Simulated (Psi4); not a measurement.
**CH4O (methanol) at wB97M-V/def2-TZVP**

Aim: the vertical ionisation energy of CH4O (methanol) at wB97M-V/def2-TZVP, from 2 runs. 

The calculation is run with Psi4 1.11.

**The experiment to reproduce.**

From NIST CCCBDB, for the gas: vertical ionisation energy 10.96 eV; dipole moment 1.7 D.

The results are compared with them further down.

### Step 1. Starting point

CH4O has 6 atoms, charge 0, and is taken as a singlet. SMILES: `CO`. Geometry: relaxed at PBE0-D4/def2-TZVP.

Bond lengths: C1–O2 1.409 Å, C1–H3 1.090 Å, C1–H4 1.097 Å, C1–H5 1.097 Å, O2–H6 0.959 Å. Angles: C1–O2–H6 108.5°, O2–C1–H3 107.0°, O2–C1–H4 112.4°, O2–C1–H5 112.4°, H3–C1–H4 108.1°, H3–C1–H5 108.1°, H4–C1–H5 108.6°.

### Step 2. The energy at wB97M-V/def2-TZVP

Contents of job.inp:

```
memory 1.6 GB

molecule geom {
  0 1
  C     -0.088400    -0.207400    -0.275700
  O     -0.165000     0.316500     1.030100
  H     -0.864700    -0.968400    -0.360900
  H      0.878800    -0.683600    -0.479200
  H     -0.272700     0.554400    -1.043400
  H      0.512100     0.988500     1.129100
  units angstrom
  symmetry c1
}

set {
  basis def2-TZVP
  puream true
  e_convergence 1e-09
  d_convergence 1e-08
  scf_type pk
  dft_radial_points 99
  dft_spherical_points 590
}

result, w = energy("wb97m-v", return_wfn=True)
```

Command:

```
$ psi4 job.inp job.out -n 1
```

job.out, shortened:

```text
[...]
  Running in c1 symmetry.
[...]
  Nuclear repulsion =   40.458002606553038
[...]
  Multiplicity = 1
[...]
  Nalpha       = 9
  Nbeta        = 9
[...]
    Number of basis functions: 86
[...]
   @RKS iter   1:  -115.58215814098624   -4.30614e-01   6.50981e-03 ADIIS/DIIS
[...]
   @RKS iter  11:  -115.71441800970972   -1.47793e-12   2.27774e-09 DIIS
[...]
    Orbital Energies [Eh]
    ---------------------
    Doubly Occupied:
       1A    -19.327569     2A    -10.380000     3A     -1.149061
       4A     -0.800281     5A     -0.617395     6A     -0.546972
       7A     -0.531536     8A     -0.439423     9A     -0.380586
[...]
  @RKS Final Energy:  -115.71441800970972
   => Energetics <=
    Nuclear Repulsion Energy =             40.4580026065530376
    One-Electron Energy =                -237.2214300991652749
    Two-Electron Energy =                  91.8849577657138923
    DFT Exchange-Correlation Energy =     -10.9095499983495401
    Empirical Dispersion Energy =           0.0000000000000000
    VV10 Nonlocal Energy =                  0.0736017155381783
    Total Energy =                       -115.7144180097097177
[...]
 Multipole Moments:
 ------------------------------------------------------------------------------------
     Multipole            Electronic (a.u.)      Nuclear  (a.u.)        Total (a.u.)
 ------------------------------------------------------------------------------------
 L = 1.  Multiply by 2.5417464519 to convert [e a0] to [Debye]
 Dipole X            :         -0.1935125            0.6406786            0.4471661
 Dipole Y            :          0.6032317           -0.3895885            0.2136432
 Dipole Z            :          1.7174896           -2.1569239           -0.4394343
 Magnitude           :                                                    0.6623469
[...]
```

Run time: 53 s. Hardware: 1 thread of AMD EPYC 9B45 (Zen 5), shared host; peak memory 1 GiB.

### Step 3. The doublet cation, same level

Contents of input.json:

```json
{
 "schema_name": "qcschema_input",
 "schema_version": 1,
 "molecule": {
  "schema_name": "qcschema_molecule",
  "schema_version": 2,
  "symbols": ["C", "O", "H", "H", "H", "H"],
  "geometry": [-0.16705179, -0.3919292, -0.52099749, -0.31180481, 0.59809832, 1.94660688, -1.63404618, -1.83001078, -0.68200216, 1.66069132, -1.29181678, -0.90555676, -0.51532831, 1.04766416, -1.97174024, 0.96772875, 1.86799427, 2.13368977],
  "molecular_charge": 1,
  "molecular_multiplicity": 2,
  "fix_symmetry": "c1",
  "fix_com": true,
  "fix_orientation": true
 },
 "driver": "energy",
 "model": {
  "method": "wb97m-v",
  "basis": "def2-TZVP"
 },
 "keywords": {
  "reference": "uks",
  "puream": true,
  "e_convergence": 1e-09,
  "d_convergence": 1e-08,
  "scf_type": "pk",
  "dft_radial_points": 99,
  "dft_spherical_points": 590,
  "maxiter": 100
 }
}
```

Command:

```
$ psi4 --qcschema input.json -n 1 --memory 1600MB
```

stdout, shortened:

```text
[...]
  Running in c1 symmetry.
[...]
  Nuclear repulsion =   40.458002640286594
[...]
  Multiplicity = 2
[...]
  Nalpha       = 9
  Nbeta        = 8
[...]
    Number of basis functions: 86
[...]
   @UKS iter   1:  -115.27130856364518   -1.19764e-01   3.21237e-03 ADIIS/DIIS
[...]
   @UKS iter  12:  -115.31435784293473   -1.29461e-11   9.81721e-09 DIIS
[...]
   @S^2 Observed:                7.541050574E-01
[...]
    Orbital Energies [Eh]
    ---------------------
    Alpha Occupied:
       1A    -19.783980     2A    -10.686528     3A     -1.562198
       4A     -1.133058     5A     -0.979813     6A     -0.918945
       7A     -0.885327     8A     -0.769059     9A     -0.767115
    Alpha Virtual:
      10A     -0.156247    11A     -0.085646    12A     -0.052411
      13A     -0.039297    14A     -0.030307    15A      0.048369
      16A      0.049415    17A      0.105873    18A      0.184634
      19A      0.201702    20A      0.252762    21A      0.252987
      22A      0.283852    23A      0.285603    24A      0.326906
      25A      0.371065    26A      0.479141    27A      0.539312
[...]
  @UKS Final Energy:  -115.31435784293473
   => Energetics <=
    Nuclear Repulsion Energy =             40.4580026402865940
    One-Electron Energy =                -230.8983094561319263
    Two-Electron Energy =                  85.7705874621437090
    DFT Exchange-Correlation Energy =     -10.7151348042787991
    Empirical Dispersion Energy =           0.0000000000000000
    VV10 Nonlocal Energy =                  0.0704963150457005
    Total Energy =                       -115.3143578429347258
[...]
 Multipole Moments:
 ------------------------------------------------------------------------------------
     Multipole            Electronic (a.u.)      Nuclear  (a.u.)        Total (a.u.)
 ------------------------------------------------------------------------------------
 L = 1.  Multiply by 2.5417464519 to convert [e a0] to [Debye]
 Dipole X            :          3.4115469           -3.0177036            0.3938432
 Dipole Y            :         -1.7616811            2.2270422            0.4653612
 Dipole Z            :        -10.8019699           11.0212607            0.2192908
 Magnitude           :                                                    0.6478904
[...]
```

The result, in JSON:

```text
{
 "driver": "energy",
 "model": {
  "method": "wb97m-v",
  "basis": "def2-TZVP"
 },
 "success": true,
 "return_result": -115.31435784293473,
 "properties": {
  "calcinfo_nbasis": 86,
  "calcinfo_nmo": 86,
  "calcinfo_nalpha": 9,
  "calcinfo_nbeta": 8,
  "calcinfo_natom": 6,
  "nuclear_repulsion_energy": 40.458002640286594,
  "return_energy": -115.31435784293473,
  "scf_one_electron_energy": -230.89830945613193,
  "scf_two_electron_energy": 85.77058746214371,
  "scf_vv10_energy": 0.07049631504570052,
  "scf_xc_energy": -10.715134804278799,
  "scf_dipole_moment": [0.3938432415594524, 0.46536115364208963, 0.21929077026737076],
  "scf_total_energy": -115.31435784293473,
  "scf_iterations": 12
 }
}
```

Run time: 70 s. Hardware: 1 thread of AMD EPYC 9B45 (Zen 5), shared host; peak memory 1 GiB.

### Step 4. Summary of results

Level: wB97M-V/def2-TZVP.

```
                                          quantity          value
                        singlet CH4O: total energy  -115.71442 Eh
                       singlet CH4O: dipole moment         1.68 D
                         singlet CH4O: HOMO energy      -10.36 eV
                         singlet CH4O: LUMO energy        2.57 eV
                       singlet CH4O: HOMO–LUMO gap       12.92 eV
                      doublet cation: total energy  -115.31436 Eh
doublet cation: HOMO energy (highest over α and β)      -20.59 eV
 doublet cation: LUMO energy (lowest over α and β)      -11.41 eV
                              doublet cation: ⟨S²⟩          0.754
vertical ionisation energy (to the doublet cation)      10.886 eV
```

What this shows: The vertical ionisation energy comes to 10.89 eV (1050 kJ/mol). The negative HOMO energy of the first species, 10.36 eV, lies 0.53 eV below that difference. The measured vertical value is 10.96 eV (NIST CCCBDB): this level is 0.07 eV (0.7 %) too low. At wB97M-V/def2-TZVP: The measured dipole moment is 1.70 D (NIST CCCBDB); the computed value is 0.02 D (1.0 %) too low.
